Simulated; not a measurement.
**BSi (doublet): correlated methods under varied settings at distance Si1–B2 = 3.117 Å**

What do other methods and options give for BSi (doublet) at this geometry, and how long do they take?

The runs use an electronic-structure code, Gaussian basis; the settings change from run to run.

26 further runs of the same task are left out: 5 for a known fault of the program, 17 that didn't finish, 4 set aside as unsound or not needed.

**1. The system**

The geometry derives from a PBE0/def2-TZVP stationary point (not a proven minimum). One bond is set to the value named and the two fragments are kept rigid.

2 atoms, charge 0, spin multiplicity 2.

Atoms are counted from 1 here; the program's logs count them from 0.

No contacts short enough for the rule that draws bonds.

As a file:

| atom | x (Å) | y (Å) | z (Å) |
| --- | --- | --- | --- |
| Si1 | 0.0000 | 0.0000 | 0.0000 |
| B2 | 0.0000 | 0.0000 | 3.1170 |

**2. CCSD(T) on ROHF/cc-pVDZ**

File in.yaml:

```yaml
crystal:
  periodic: [false, false, false]
  atoms:
    - {symbol: Si, position_ang: [0.000000, 0.000000, 0.000000]}
    - {symbol: B, position_ang: [0.000000, 0.000000, 3.117000]}
basis:
  gaussian: {orbitals: cc-pVDZ, fitting: {mean_field: def2-universal-jkfit}}
magnetization: {spin_polarized: false, initial_magnetization: 1}
correlation: {method: ccsd_t, electrons: outside_noble_gas}
```

On the command line:

```
dft run in.yaml --threads 1 --pin off --events-out ev --progress --plain --max-ram 2393MiB
```

The log of the run, shortened:

```text
Functional definition: HF
  name "HF"
  cite "Fock, Z. Phys. 61, 126 (1930) doi:10.1007/BF01340294"
  parent pbe
[...]
203 factors; integrals over basis functions are off by at most 4.1e-2 eV
[...]
mean field -8526.56839460 eV, -313.3456089858 hartree, gradient 2.5e-6 eV, S^2 0.750000; 14 other end points of the search recorded, 0 dependent functions left out
[...]
determinant -8526.56839460 eV, -313.3456089858 hartree, with singles and doubles -8531.16009560 eV, -313.5143508855 hartree
determinant -8526.03741310 eV, -313.3260957755 hartree, with singles and doubles -8530.23555706 eV, -313.4803747206 hartree
determinant -8525.89023907 eV, -313.3206872298 hartree, with singles and doubles -8530.11992436 eV, -313.4761252974 hartree
determinant -8525.74562119 eV, -313.3153726207 hartree, with singles and doubles -8529.83065283 eV, -313.4654947648 hartree
determinant -8525.69636461 eV, -313.3135624749 hartree, with singles and doubles -8530.51838604 eV, -313.4907684939 hartree
determinant -8525.52838893 eV, -313.3073894825 hartree, with singles and doubles -8529.61796097 eV, -313.4576784828 hartree
determinant -8524.85219050 eV, -313.2825396485 hartree, with singles and doubles -8530.41721689 eV, -313.4870505961 hartree
determinant -8524.79372038 eV, -313.2803909114 hartree, with singles and doubles -8529.10938097 eV, -313.4389885126 hartree
unrestricted determinant -8527.73138264 eV, -313.3883480081 hartree, S^2 1.8000
6 core orbitals not correlated: weight in the atoms' cores, before any rotation towards them, 1.000 or more for the frozen orbitals, at most 0.000 for the correlated occupied ones
reference -8526.56839460 eV, -313.3456089858 hartree; 4, 3 occupied and 22, 23 virtual orbitals, 203 factors
second order -3.13473180 eV of doubles, -0.06307750 eV of singles
cycle   1  -4.58987815 eV  change    1.8e-3 eV  update   4.6e-3
[...]
cycle  12  -4.59236488 eV  change    9.6e-8 eV  update   7.7e-6
perturbative correction -0.22049178 eV, -0.0081029235 hartree
Total energy: -8531.38125126 eV, -313.5224782058 hartree
```

Run time: 3.9 s. Hardware: 1 thread of Arm Neoverse V1, shared host.

From the report: correlation -4.8129 eV; T1 0.048; largest double amplitude 0.27.

**3. CCSD on ROHF/def2-mTZVP**

File in.yaml:

```yaml
crystal:
  periodic: [false, false, false]
  atoms:
    - {symbol: Si, position_ang: [0.000000, 0.000000, 0.000000]}
    - {symbol: B, position_ang: [0.000000, 0.000000, 3.117000]}
basis:
  gaussian: {orbitals: def2-mTZVP}
magnetization: {spin_polarized: false, initial_magnetization: 1}
correlation: {method: ccsd, electrons: outside_noble_gas, diis_vectors: 4}
```

The command is unchanged.

The log of the run, shortened:

```text
Functional definition: HF
  name "HF"
  cite "Fock, Z. Phys. 61, 126 (1930) doi:10.1007/BF01340294"
  parent pbe
[...]
354 factors; integrals over basis functions are off by at most 4.8e-4 eV
[...]
mean field -8526.52638278 eV, -313.3440650802 hartree, gradient 3.1e-6 eV, S^2 0.750000; 15 other end points of the search recorded, 0 dependent functions left out
[...]
determinant -8526.52638278 eV, -313.3440650802 hartree, with singles and doubles -8530.78255828 eV, -313.5004766448 hartree
determinant -8526.09994518 eV, -313.3283937873 hartree, with singles and doubles -8529.89492784 eV, -313.4678568275 hartree
determinant -8525.92392944 eV, -313.3219253282 hartree, with singles and doubles -8529.69354742 eV, -313.4604562338 hartree
determinant -8525.80460264 eV, -313.3175401493 hartree, with singles and doubles -8529.45399869 eV, -313.4516529804 hartree
[...]
determinant -8524.86113843 eV, -313.2828684789 hartree, with singles and doubles -8528.72552201 eV, -313.4248819560 hartree
determinant -8524.50126832 eV, -313.2696434963 hartree, with singles and doubles -8529.25868738 eV, -313.4444754219 hartree
determinant -8526.52638278 eV, -313.3440650802 hartree, with singles and doubles -8530.78335573 eV, -313.5005059503 hartree
determinant -8524.92490187 eV, -313.2852117421 hartree, with singles and doubles -8530.44025364 eV, -313.4878971811 hartree
unrestricted determinant -8527.70726118 eV, -313.3874615608 hartree, S^2 1.7835
6 core orbitals not correlated: weight in the atoms' cores, before any rotation towards them, 1.000 or more for the frozen orbitals, at most 0.000 for the correlated occupied ones
reference -8526.52638278 eV, -313.3440650802 hartree; 4, 3 occupied and 31, 32 virtual orbitals, 354 factors
second order -2.92194348 eV of doubles, -0.04441581 eV of singles
cycle   1  -4.25697015 eV  change    2.8e-6 eV  update   5.3e-6
Total energy: -8530.78335293 eV, -313.5005058477 hartree
```

It took 7.5 s on 1 thread of Arm Neoverse V1, shared host.

From the report: correlation -4.2570 eV; T1 0.050; largest double amplitude 0.27.

**4. MP2 on UHF/6-31G**

File in.yaml:

```yaml
crystal:
  periodic: [false, false, false]
  atoms:
    - {symbol: Si, position_ang: [0.000000, 0.000000, 0.000000]}
    - {symbol: B, position_ang: [0.000000, 0.000000, 3.117000]}
basis:
  gaussian: {orbitals: 6-31G, fitting: {mean_field: def2-universal-jkfit}}
magnetization: {spin_polarized: true, initial_magnetization: 1}
correlation: {method: mp2, electrons: valence}
scf: {lower_state_search: off}
output: {forces: true}
```

Launched as before.

The log of the run, shortened:

```text
Functional definition: HF
  name "HF"
  cite "Fock, Z. Phys. 61, 126 (1930) doi:10.1007/BF01340294"
  parent pbe
[...]
203 factors; integrals over basis functions are off by at most 2.6e-3 eV
[...]
mean field -8526.90429800 eV, -313.3579532083 hartree, gradient 1.5e-6 eV, S^2 1.766648; 3 other end points of the search recorded, 0 dependent functions left out
6 core orbitals not correlated: weight in the atoms' cores, before any rotation towards them, 1.000 or more for the frozen orbitals, at most 0.000 for the correlated occupied ones
reference -8526.90429800 eV, -313.3579532083 hartree; 4, 3 occupied and 12, 13 virtual orbitals, 203 factors
second order -1.10248921 eV of doubles, -0.00000000 eV of singles
[...]
Total energy: -8528.00678722 eV, -313.3984689397 hartree
Atom 0 at     0.000000     0.000000     0.000000 Å, force     0.000000     0.000000     0.524746 eV/Å
Atom 1 at     0.000000     0.000000     3.117000 Å, force    -0.000000    -0.000000    -0.524746 eV/Å
Dipole moment:     0.000000    -0.000000     0.385270 e Å
Checks for a lower state left out: starts, cluster_reference, orbital_swaps, neighbouring_geometries, increment
```

It took 0.27 s on 1 thread of Arm Neoverse V1, shared host.

From the report: ⟨S²⟩ of the determinant 1.767 (pure doublet: 0.75). The determinant is far from a pure spin state, so its energy mixes those of several spin states (harmless only where they are near-degenerate, as at dissociation).

**5. CCSDT/cc-pVDZ**

File in.yaml:

```yaml
crystal:
  periodic: [false, false, false]
  atoms:
    - {symbol: Si, position_ang: [0.000000, 0.000000, 0.000000]}
    - {symbol: B, position_ang: [0.000000, 0.000000, 3.117000]}
basis:
  gaussian: {orbitals: cc-pVDZ}
magnetization: {spin_polarized: true, initial_magnetization: 1}
hamiltonian: {xc: {name: PBE}}
correlation: {method: ccsdt, electrons: valence}
scf: {lower_state_search: light}
```

The command is unchanged.

The log of the run, shortened:

```text
Functional definition: PBE
  name "PBE"
  cite "Perdew, Burke & Ernzerhof, Phys. Rev. Lett. 77, 3865 (1996) doi:10.1103/PhysRevLett.77.3865"
  parent pbe
[...]
572 factors; integrals over basis functions are off by at most 1.6e-7 eV
[...]
mean field -8540.81520264 eV, -313.8691695245 hartree, gradient 9.5e-6 eV, S^2 1.606397; 12 other end points of the search recorded, 0 dependent functions left out
6 core orbitals not correlated: weight in the atoms' cores, before any rotation towards them, 1.000 or more for the frozen orbitals, at most 0.000 for the correlated occupied ones
reference -8526.16009485 eV, -313.3306042468 hartree; 4, 3 occupied and 22, 23 virtual orbitals, 572 factors
second order -3.59197711 eV of doubles, -0.43131682 eV of singles
cycle   1  -4.15803197 eV  change   -1.5e-1 eV  update   1.9e-1
[...]
cycle  73  -5.24930451 eV  change   -1.8e-9 eV  update   3.2e-7
WARN: the results are in doubt because among natural orbitals the method converges to other amplitudes
Total energy: -8531.40939936 eV, -313.5235126295 hartree
In doubt: among natural orbitals the method converges to other amplitudes
```

Run time: 12 s. Hardware: 1 thread of Arm Neoverse V1, shared host.

From the report: ⟨S²⟩ of the determinant 1.606 (pure doublet: 0.75); correlation -5.2493 eV; T1 0.072; largest double amplitude 0.37. The determinant is far from a pure spin state, so its energy mixes those of several spin states (harmless only where they are near-degenerate, as at dissociation). The orbitals are Kohn-Sham ones, so correlation energy and T1 don't compare with those on Hartree-Fock orbitals. The program marks this result as in doubt; its last lines say why.

**6. CASSCF(3,7)/def2-SVPD**

File in.yaml:

```yaml
crystal:
  periodic: [false, false, false]
  atoms:
    - {symbol: Si, position_ang: [0.000000, 0.000000, 0.000000]}
    - {symbol: B, position_ang: [0.000000, 0.000000, 3.117000]}
basis:
  gaussian: {orbitals: def2-SVPD}
magnetization: {spin_polarized: false, initial_magnetization: 1}
hamiltonian: {pseudopotentials: {relativity: none}}
correlation: {active_space: {window: {electrons: 3, orbitals: 7}}}
```

The command is unchanged.

The log of the run:

```text
Functional definition: HF
  name "HF"
  cite "Fock, Z. Phys. 61, 126 (1930) doi:10.1007/BF01340294"
  parent pbe
  exchange = exact_x
  correlation = 0
429 factors; integrals over basis functions are off by at most 5.6e-4 eV
mean field evaluation 1: about -8522.4508 eV, gradient 6.6e0 eV
mean field evaluation 2: about -8522.4512 eV, gradient 6.5e0 eV
mean field evaluation 4: about -8523.0850 eV, gradient 1.9e0 eV
mean field evaluation 8: about -8523.1640 eV, gradient 2.2e-1 eV
mean field evaluation 16: about -8523.1647 eV, gradient 1.2e-6 eV
mean field evaluation 32: about -8522.5185 eV, gradient 1.3e-3 eV
mean field evaluation 64: about -8522.5710 eV, gradient 3.5e-1 eV
mean field evaluation 96: about -8521.2967 eV, gradient 3.7e0 eV
mean field evaluation 128: about -8523.1593 eV, gradient 6.0e-1 eV
mean field -8523.16471172 eV, -313.2205259471 hartree, gradient 1.2e-6 eV, S^2 0.750000; 11 other end points of the search recorded, 0 dependent functions left out
reference -8523.16471172 eV, -313.2205259471 hartree; 10, 9 occupied and 34, 35 virtual orbitals, 429 factors
state -8524.50425863 eV, -313.2697533880 hartree
Total energy: -8524.50425863 eV, -313.2697533880 hartree
```

Run time: 7.5 s. Hardware: 1 thread of Arm Neoverse V1, shared host.

From the report: 147 determinants; active occupations 1.74, 0.98, 0.24, 0.01, 0.01, 0.01, 0.00.

**7. CISD/def2-mTZVP**

File in.yaml:

```yaml
crystal:
  periodic: [false, false, false]
  atoms:
    - {symbol: Si, position_ang: [0.000000, 0.000000, 0.000000]}
    - {symbol: B, position_ang: [0.000000, 0.000000, 3.117000]}
basis:
  gaussian: {orbitals: def2-mTZVP}
magnetization: {spin_polarized: false, initial_magnetization: 1}
correlation: {active_space: {ras: {orbitals: [3, 1, 31], electrons: 7, max_holes: 2, max_particles: 2}, fixed_orbitals: true}}
```

The command is unchanged.

The log of the run:

```text
Functional definition: HF
  name "HF"
  cite "Fock, Z. Phys. 61, 126 (1930) doi:10.1007/BF01340294"
  parent pbe
  exchange = exact_x
  correlation = 0
354 factors; integrals over basis functions are off by at most 4.8e-4 eV
mean field evaluation 1: about -8525.8686 eV, gradient 6.2e0 eV
mean field evaluation 2: about -8525.8688 eV, gradient 6.2e0 eV
mean field evaluation 4: about -8526.4414 eV, gradient 2.0e0 eV
mean field evaluation 8: about -8526.5264 eV, gradient 8.6e-4 eV
mean field evaluation 16: about -8525.9239 eV, gradient 1.2e-3 eV
mean field evaluation 32: about -8524.0708 eV, gradient 6.4e0 eV
mean field evaluation 64: about -8525.8292 eV, gradient 2.4e-1 eV
mean field evaluation 96: about -8525.8679 eV, gradient 2.7e0 eV
mean field evaluation 128: about -8525.8046 eV, gradient 1.0e-5 eV
mean field -8526.52638278 eV, -313.3440650802 hartree, gradient 3.1e-6 eV, S^2 0.750000; 11 other end points of the search recorded, 0 dependent functions left out
reference -8526.52638278 eV, -313.3440650802 hartree; 10, 9 occupied and 31, 32 virtual orbitals, 354 factors
state -8530.39655571 eV, -313.4862913118 hartree
Total energy: -8530.39655571 eV, -313.4862913118 hartree
```

Run time: 1.7 s. Hardware: 1 thread of Arm Neoverse V1, shared host.

From the report: 7,115 determinants.

**8. CCSD on ROHF/cc-pVDZ**

File in.yaml:

```yaml
crystal:
  periodic: [false, false, false]
  atoms:
    - {symbol: Si, position_ang: [0.000000, 0.000000, 0.000000]}
    - {symbol: B, position_ang: [0.000000, 0.000000, 3.117000]}
basis:
  gaussian: {orbitals: cc-pVDZ}
magnetization: {spin_polarized: false, initial_magnetization: 1}
correlation: {method: ccsd, electrons: all}
accuracy: high
scf: {lower_state_search: off}
```

The command is unchanged.

The log of the run, shortened:

```text
Functional definition: HF
  name "HF"
  cite "Fock, Z. Phys. 61, 126 (1930) doi:10.1007/BF01340294"
  parent pbe
[...]
600 factors; integrals over basis functions are off by at most 3.4e-9 eV
[...]
mean field -8526.56816182 eV, -313.3456004312 hartree, gradient 7.1e-8 eV, S^2 0.750000; 0 other end points of the search recorded, 0 dependent functions left out
reference -8526.56816182 eV, -313.3456004312 hartree; 10, 9 occupied and 22, 23 virtual orbitals, 600 factors
second order -3.31812204 eV of doubles, -0.06322373 eV of singles
cycle   1  -4.15845165 eV  change   -7.8e-1 eV  update   1.1e-1
[...]
cycle  37  -4.75327399 eV  change    1.1e-9 eV  update   1.8e-9
Total energy: -8531.32143581 eV, -313.5202800285 hartree
Checks for a lower state left out: stability, starts, cluster_reference, orbital_swaps, neighbouring_geometries, increment
```

Run time: 1.7 s. Hardware: 1 thread of Arm Neoverse V1, shared host.

From the report: correlation -4.7533 eV; T1 0.029; largest double amplitude 0.27.

**9. CCSD(T) on ROHF/def2-TZVP**

File in.yaml:

```yaml
crystal:
  periodic: [false, false, false]
  atoms:
    - {symbol: Si, position_ang: [0.000000, 0.000000, 0.000000]}
    - {symbol: B, position_ang: [0.000000, 0.000000, 3.117000]}
basis:
  gaussian: {orbitals: def2-TZVP, point_charges: [{charge: 1.00, position_ang: [3.336, -0.522, -0.470]}]}
magnetization: {spin_polarized: false, initial_magnetization: 1}
hamiltonian: {pseudopotentials: {relativity: scalar}}
correlation: {method: ccsd_t, electrons: outside_noble_gas}
output: {forces: true}
```

Same command.

The log of the run, shortened:

```text
Functional definition: HF
  name "HF"
  cite "Fock, Z. Phys. 61, 126 (1930) doi:10.1007/BF01340294"
  parent pbe
[...]
406 factors; integrals over basis functions are off by at most 1.6e-3 eV
[...]
mean field -8542.42803560 eV, -313.9284400425 hartree, gradient 1.7e-6 eV, S^2 0.750000; 21 other end points of the search recorded, 0 dependent functions left out
[...]
determinant -8542.42803560 eV, -313.9284400425 hartree, with singles and doubles -8547.10589247 eV, -314.1003481117 hartree
determinant -8542.24273729 eV, -313.9216304553 hartree, with singles and doubles -8547.38534199 eV, -314.1106176923 hartree
determinant -8542.05896147 eV, -313.9148768184 hartree, with singles and doubles -8547.22617446 eV, -314.1047683932 hartree
determinant -8541.94637591 eV, -313.9107393756 hartree, with singles and doubles -8546.54402963 eV, -314.0797000332 hartree
[...]
unrestricted determinant -8543.47085281 eV, -313.9667628681 hartree, S^2 1.8071
6 core orbitals not correlated: weight in the atoms' cores, before any rotation towards them, 1.000 or more for the frozen orbitals, at most 0.000 for the correlated occupied ones
reference -8542.24273729 eV, -313.9216304553 hartree; 4, 3 occupied and 58, 59 virtual orbitals, 406 factors
second order -3.73011010 eV of doubles, -0.06581705 eV of singles
cycle   1  -5.03730449 eV  change    6.9e-8 eV  update   4.5e-6
[...]
cycle  12  -5.03730256 eV  change    2.1e-8 eV  update   2.3e-7
perturbative correction -0.29009710 eV, -0.0106608719 hartree
[...]
Total energy: -8547.57013695 eV, -314.1174087817 hartree
Relativity: scalar
Atom 0 at     0.000000     0.000000     0.000000 Å, force     0.691203    -0.108156     1.084921 eV/Å
Atom 1 at     0.000000     0.000000     3.117000 Å, force    -0.083046     0.012995    -1.093008 eV/Å
Dipole moment:    -0.423805     0.066315     0.453528 e Å
```

Wall time 33 s (1 thread of Arm Neoverse V1, shared host); peak memory 0.28 GiB.

From the report: correlation -5.3274 eV; T1 0.043; largest double amplitude 0.20.

**10. CCSDT on UHF/cc-pVDZ**

File in.yaml:

```yaml
crystal:
  periodic: [false, false, false]
  atoms:
    - {symbol: Si, position_ang: [0.000000, 0.000000, 0.000000]}
    - {symbol: B, position_ang: [0.000000, 0.000000, 3.117000]}
basis:
  gaussian: {orbitals: cc-pVDZ}
magnetization: {spin_polarized: true, initial_magnetization: 1}
correlation: {method: ccsdt, electrons: valence}
output: {forces: true}
```

Launched as before.

The log of the run, shortened:

```text
Functional definition: HF
  name "HF"
  cite "Fock, Z. Phys. 61, 126 (1930) doi:10.1007/BF01340294"
  parent pbe
[...]
572 factors; integrals over basis functions are off by at most 1.6e-7 eV
[...]
mean field -8527.73173157 eV, -313.3883608310 hartree, gradient 1.3e-6 eV, S^2 1.800039; 42 other end points of the search recorded, 0 dependent functions left out
determinant -8527.73173157 eV, -313.3883608310 hartree, with singles and doubles -8531.16254775 eV, -313.5144410003 hartree
determinant -8527.54369136 eV, -313.3814504807 hartree, with singles and doubles -8530.97968239 eV, -313.5077208221 hartree
determinant -8527.48467007 eV, -313.3792814884 hartree, with singles and doubles -8530.90928343 eV, -313.5051337080 hartree
determinant -8527.47863616 eV, -313.3790597463 hartree, with singles and doubles -8530.88866945 eV, -313.5043761584 hartree
[...]
determinant -8526.66585316 eV, -313.3491905220 hartree, with singles and doubles -8530.85275068 eV, -313.5030561677 hartree
determinant -8526.66576794 eV, -313.3491873902 hartree, with singles and doubles -8531.15770604 eV, -313.5142630704 hartree
6 core orbitals not correlated: weight in the atoms' cores, before any rotation towards them, 1.000 or more for the frozen orbitals, at most 0.000 for the correlated occupied ones
reference -8526.66576794 eV, -313.3491873902 hartree; 4, 3 occupied and 22, 23 virtual orbitals, 572 factors
second order -3.07399589 eV of doubles, -0.00000000 eV of singles
cycle   1  -3.85706705 eV  change   -7.8e-1 eV  update   1.2e-1
[...]
cycle  40  -4.78248154 eV  change   -4.1e-7 eV  update   6.9e-7
[...]
Total energy: -8531.44824948 eV, -313.5249403451 hartree
Atom 0 at     0.000000     0.000000     0.000000 Å, force     0.000000     0.000000     0.994521 eV/Å
Atom 1 at     0.000000     0.000000     3.117000 Å, force    -0.000000     0.000000    -0.994521 eV/Å
Dipole moment:    -0.000000    -0.000000     0.002200 e Å
```

Run time: 33 s. Hardware: 1 thread of Arm Neoverse V1, shared host.

From the report: ⟨S²⟩ of the determinant 0.767 (pure doublet: 0.75); correlation -4.7825 eV; T1 0.053; largest double amplitude 0.32.

**11. All runs side by side**

Where basis and cores are those of an earlier FCI/cc-pVDZ run (-8531.4710 eV), and the state is the same kind, the miss against it is given. † marks a result that the program doubts.

| level | correlated | functions | energy (eV) | from FCI (meV) | time |
| --- | --- | --- | --- | --- | --- |
| CCSD(T) on ROHF/cc-pVDZ | outside noble gas | 32 | -8531.3813 | 89.7 | 3.9 s |
| CCSD on ROHF/def2-mTZVP | outside noble gas | 41 | -8530.7834 |  | 7.5 s |
| MP2 on UHF/6-31G | valence | 22 | -8528.0068 |  | 0.27 s |
| CCSDT/cc-pVDZ (on PBE orbitals) † | valence | 32 | -8531.4094 | 61.6 | 12 s |
| CASSCF(3,7)/def2-SVPD |  | 44 | -8524.5043 |  | 7.5 s |
| CISD/def2-mTZVP | outside noble gas | 41 | -8530.3966 |  | 1.7 s |
| CCSD on ROHF/cc-pVDZ | all | 32 | -8531.3214 |  | 1.7 s |
| CCSD(T) on ROHF/def2-TZVP (beside a point charge, relativity set) | outside noble gas | 68 | -8547.5701 |  | 33 s |
| CCSDT on UHF/cc-pVDZ | valence | 32 | -8531.4482 | 22.7 | 33 s |

**12. Results**

| quantity | value |
| --- | --- |
| runs | 9 |
| quickest | MP2 on UHF/6-31G, 0.27 s |
| slowest | CCSD(T) on ROHF/def2-TZVP (beside a point charge, relativity set), 33 s |

**Reading.** Total energies in different bases, with other cores or another treatment of relativity can't be set against each other. CCSD(T) on ROHF/def2-TZVP (beside a point charge, relativity set) took 122 times as long as MP2 on UHF/6-31G; the jobs differ in more than the method. Among the correlated runs with a miss given, it spans +23 to +90 meV. Cores frozen from Kohn-Sham orbitals shift the total energy.
